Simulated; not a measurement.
Question: Sb₂S₃ in space group Pnma (No. 62; Pearson symbol oP20) is relaxed with plane-wave PAW PBE. What lattice parameters of the conventional cell result?

Answer: a = 12.195 Å, b = 3.873 Å, c = 11.244 Å.

Question: Give the free coordinates with the occupied sites.

Answer: In one choice of origin and axes:

```
atom  site  symmetry       x       y       z
----  ----  --------  ------  ------  ------
Sb      4c       .m.  0.1402  0.2500  0.5332
Sb      4c       .m.  0.4651  0.2500  0.3283
S       4c       .m.  0.1240  0.2500  0.9430
S       4c       .m.  0.0448  0.7500  0.3752
S       4c       .m.  0.3014  0.2500  0.1874
```

Question: Is it a metal or does it have a gap at this level?

Answer: A gap of 1.30 eV, indirect.

Measured, for comparison: gap (eV) 1.73 [indirect, UV-vis, bulk at ambient condition; temperature not stated; as given in Phase transition mechanism and bandgap engineering of Sb2S3 at gigapascal pressures (2021), PMC9814834] against 1.30 (no spin–orbit coupling). The calculation is for a static lattice.

The PBE relaxation kept the symmetry of its start. A crystal of weakly bound chains computed without a dispersion correction: the cell and the soft elastic constants depend strongly on that. Scalar-relativistic: spin–orbit coupling is off unless named, which matters more the heavier the elements.

Potentials: the later of the program's two PAW sets.
